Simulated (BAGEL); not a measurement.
# C4H5N ((Z)-2-Butenenitrile) at B3LYP/6-31G(d) (density fitting with cc-pvqz-jkfit, spherical functions)

What is the energy change on altering one bond length of C4H5N ((Z)-2-Butenenitrile) at B3LYP/6-31G* (density fitting with cc-pvqz-jkfit, spherical functions)? 

The results are computed with BAGEL 1.2.2.

**The experiment to reproduce.**

NIST CCCBDB quotes, for the gas: dipole moment 4.08 D.

The runs below are set against these values where they give the same quantity.

### Step 1. The structure to begin with

C4H5N: 10 atoms, total charge 0, spin state singlet. SMILES: `C/C=C\C#N`. Geometry: relaxed at PBE0-D4/def2-TZVP.

Bond lengths: C1–C2 1.482 Å, C2–C3 1.335 Å, C3–C4 1.422 Å, C4–N5 1.153 Å, C1–H6 1.090 Å, C1–H7 1.094 Å, C1–H8 1.094 Å, C2–H9 1.087 Å, C3–H10 1.084 Å. Some angles: C1–C2–C3 125.9°, C2–C3–C4 122.8°, C3–C4–N5 179.4°, C1–C2–H9 117.0°, C3–C2–H9 117.1°, C2–C1–H6 112.1°, C2–C1–H7 110.3°, C2–C1–H8 110.3°, C2–C3–H10 121.1°, C4–C3–H10 116.1°.

### Step 2. A single-point energy at B3LYP/6-31G(d) (density fitting with cc-pvqz-jkfit, spherical functions)

Contents of input.json:

```json
{ "bagel" : [

{
  "title" : "molecule",
  "basis" : "6-31gs.json",
  "df_basis" : "cc-pvqz-jkfit",
  "angstrom" : true,
  "geometry" : [
    { "atom" : "C", "xyz" : [   -0.874350,   -0.903410,    0.329390 ] },
    { "atom" : "C", "xyz" : [    0.499540,   -0.370780,    0.490720 ] },
    { "atom" : "C", "xyz" : [    1.000340,    0.703190,   -0.123930 ] },
    { "atom" : "C", "xyz" : [    0.245920,    1.488860,   -1.037750 ] },
    { "atom" : "N", "xyz" : [   -0.355550,    2.133460,   -1.780250 ] },
    { "atom" : "H", "xyz" : [   -1.464900,   -0.309790,   -0.368830 ] },
    { "atom" : "H", "xyz" : [   -0.841030,   -1.937140,   -0.028320 ] },
    { "atom" : "H", "xyz" : [   -1.388710,   -0.925420,    1.295110 ] },
    { "atom" : "H", "xyz" : [    1.158350,   -0.903380,    1.171210 ] },
    { "atom" : "H", "xyz" : [    2.020400,    1.024390,    0.052650 ] }
  ]
},
{
  "title" : "ks",
  "xc_func" : "b3lyp"
},
{
  "title" : "print",
  "file" : "orbitals.molden",
  "orbitals" : true
}

]}
```

The basis set 6-31G* is read from a file made from the Basis Set Exchange's data (not shown).

On the command line:

```console
BAGEL_NUM_THREADS=1 BAGEL input.json > input.out
```

Output:

```text
* using 1 threads per process

  ===============================================================
  ===============================================================

  *** Geometry ***

  { "atom" : "C", "xyz" : [     -1.652282,     -1.707197,      0.622457 ] },
  { "atom" : "C", "xyz" : [      0.943994,     -0.700673,      0.927326 ] },
  { "atom" : "C", "xyz" : [      1.890369,      1.328837,     -0.234194 ] },
  { "atom" : "C", "xyz" : [      0.464721,      2.813538,     -1.961063 ] },
  { "atom" : "N", "xyz" : [     -0.671892,      4.031655,     -3.364185 ] },
  { "atom" : "H", "xyz" : [     -2.768260,     -0.585418,     -0.696988 ] },
  { "atom" : "H", "xyz" : [     -1.589316,     -3.660664,     -0.053517 ] },
  { "atom" : "H", "xyz" : [     -2.624282,     -1.748790,      2.447403 ] },
  { "atom" : "H", "xyz" : [      2.188964,     -1.707141,      2.213266 ] },
  { "atom" : "H", "xyz" : [      3.818003,      1.935817,      0.099494 ] },

  Number of auxiliary basis functions:      785

  Since a DF basis is specified, we compute 2- and 3-index integrals:
    o Being stored without compression. Storage requirement is 0.040 GB

  Number of basis functions:       80
  Number of electrons      :       36

    * METHOD: MOLECULE                             0.66

  *** Kohn-Sham DFT ***

    * Removing 18995 points whose weight is below 1.00e-10
    * Grid points: 130065

  === Nuclear Repulsion ===
   142.5405303789

       - DIIS with orbital gradients will be used.

  === KS iteration (b3lyp / 6-31gs.json) ===
      0       -171.32834466          0.15945091           0.43
      1       -145.65321175          0.14841693           0.42
      2       -159.08452890          0.16841883           0.42
      3       -190.20244234          0.13628706           0.43
      4       -204.36634421          0.08499605           0.42
      5       -208.38276630          0.05813792           0.42
      6       -209.95934631          0.02277411           0.42
      7       -209.96778660          0.02060507           0.41
      8       -210.12602401          0.00720736           0.41
      9       -210.14382309          0.00320410           0.41
     10       -210.14821984          0.00047881           0.42
     11       -210.14829514          0.00022828           0.42
     12       -210.14831455          0.00007779           0.42
     13       -210.14831708          0.00002420           0.43
     14       -210.14831724          0.00001576           0.42
     15       -210.14831725          0.00001275           0.42
     16       -210.14831733          0.00000128           0.42
     17       -210.14831733          0.00000036           0.42
     18       -210.14831733          0.00000019           0.42
     19       -210.14831733          0.00000004           0.43
     20       -210.14831733          0.00000002           0.43
     21       -210.14831733          0.00000001           0.43
    * SCF iteration converged.

    * Permanent dipole moment:
           (   -0.508638,     1.115485,    -1.064424) a.u.

    * METHOD: KS                                   9.94

    * METHOD: PRINT                                0.01

  ===============================================================
```

It took 11 s on 1 thread of Arm Neoverse V2, shared host; peak memory 0.49 GiB.

### Step 3. The distorted shape, same level

Contents of input.json:

```json
{ "bagel": [

{
  "title": "molecule",
  "basis": "6-31gs.json",
  "df_basis": "cc-pvqz-jkfit",
  "angstrom": "true",
  "geometry": [
    { "atom": "C", "xyz": [      -0.497134,      -1.296251,       0.786307 ] },
    { "atom": "C", "xyz": [       0.876756,      -0.763621,       0.947637 ] },
    { "atom": "C", "xyz": [       1.377556,       0.310349,       0.332987 ] },
    { "atom": "C", "xyz": [       0.245920,       1.488860,      -1.037750 ] },
    { "atom": "N", "xyz": [      -0.355550,       2.133460,      -1.780250 ] },
    { "atom": "H", "xyz": [      -1.087684,      -0.702631,       0.088087 ] },
    { "atom": "H", "xyz": [      -0.463814,      -2.329981,       0.428597 ] },
    { "atom": "H", "xyz": [      -1.011494,      -1.318261,       1.752027 ] },
    { "atom": "H", "xyz": [       1.535566,      -1.296221,       1.628127 ] },
    { "atom": "H", "xyz": [       2.397616,       0.631549,       0.509567 ] }
  ]
},

{ "title": "ks", "xc_func": "b3lyp" },

{ "title": "print", "file": "orbitals.molden", "orbitals": "true" }

]}
```

The basis set 6-31G* is read from a file made from the Basis Set Exchange's data (not shown).

On the command line:

```console
BAGEL_NUM_THREADS=1 BAGEL input.json > input.out
```

Output:

```text
* using 1 threads per process

  ===============================================================
  ===============================================================

  *** Geometry ***

  { "atom" : "C", "xyz" : [     -0.939447,     -2.449559,      1.485905 ] },
  { "atom" : "C", "xyz" : [      1.656829,     -1.443035,      1.790774 ] },
  { "atom" : "C", "xyz" : [      2.603204,      0.586475,      0.629254 ] },
  { "atom" : "C", "xyz" : [      0.464721,      2.813538,     -1.961063 ] },
  { "atom" : "N", "xyz" : [     -0.671892,      4.031655,     -3.364185 ] },
  { "atom" : "H", "xyz" : [     -2.055425,     -1.327780,      0.166460 ] },
  { "atom" : "H", "xyz" : [     -0.876481,     -4.403026,      0.809931 ] },
  { "atom" : "H", "xyz" : [     -1.911447,     -2.491152,      3.310851 ] },
  { "atom" : "H", "xyz" : [      2.901799,     -2.449503,      3.076714 ] },
  { "atom" : "H", "xyz" : [      4.530838,      1.193455,      0.962942 ] },

  Number of auxiliary basis functions:      785

  Since a DF basis is specified, we compute 2- and 3-index integrals:
    o Being stored without compression. Storage requirement is 0.040 GB

  Number of basis functions:       80
  Number of electrons      :       36

    * METHOD: MOLECULE                             0.66

  *** Kohn-Sham DFT ***

    * Removing 17911 points whose weight is below 1.00e-10
    * Grid points: 131149

  === Nuclear Repulsion ===
   130.4962921678

       - DIIS with orbital gradients will be used.

  === KS iteration (b3lyp / 6-31gs.json) ===
      0       -179.13810682          0.13974223           0.43
      1       -158.43845917          0.14492251           0.43
      2       -165.56432166          0.14475332           0.45
      3       -180.15527487          0.19240430           0.43
      4       -199.66488585          0.09763579           0.43
      5       -209.59603003          0.02929331           0.42
      6       -209.61744948          0.03104662           0.43
      7       -209.95532579          0.01465738           0.43
      8       -210.02632362          0.00587209           0.43
      9       -210.03860813          0.00093263           0.42
     10       -210.03890273          0.00046505           0.43
     11       -210.03899468          0.00011109           0.43
     12       -210.03900084          0.00002981           0.43
     13       -210.03900128          0.00000806           0.43
     14       -210.03900129          0.00000700           0.44
     15       -210.03900131          0.00000125           0.44
     16       -210.03900131          0.00000107           0.43
     17       -210.03900131          0.00000013           0.42
     18       -210.03900131          0.00000005           0.42
     19       -210.03900131          0.00000001           0.42
     20       -210.03900131          0.00000000           0.43
    * SCF iteration converged.

    * Permanent dipole moment:
           (   -0.769054,     1.447196,    -1.426168) a.u.

    * METHOD: KS                                   9.69

    * METHOD: PRINT                                0.01

  ===============================================================
```

Wall time 11 s (1 thread of Arm Neoverse V2, shared host); peak memory 0.49 GiB.

### Step 4. What came out

Level: B3LYP/6-31G* (density fitting with cc-pvqz-jkfit, spherical functions).

| quantity | value |
| --- | --- |
| first shape: total energy | -210.14832 Eh |
| first shape: dipole moment | 4.13 D |
| first shape: HOMO energy | -7.44 eV |
| first shape: LUMO energy | -1.14 eV |
| first shape: HOMO–LUMO gap | 6.29 eV |
| distorted shape: total energy | -210.03900 Eh |
| distorted shape: dipole moment | 5.52 D |
| distorted shape: HOMO energy | -8.10 eV |
| distorted shape: LUMO energy | -2.30 eV |
| distorted shape: HOMO–LUMO gap | 5.79 eV |
| energy change with the C3–C4 bond stretched from 1.422 to 2.133 Å | 2.975 eV |

In words: With the C3–C4 bond stretched from 1.422 to 2.133 Å the energy rises by 2.97 eV (287 kJ/mol). The first shape isn't relaxed at this level, so the change isn't measured from a minimum. Experiment gives 4.08 D for the dipole moment (NIST CCCBDB), so the computed value is 0.05 D (1.1 %) too high.
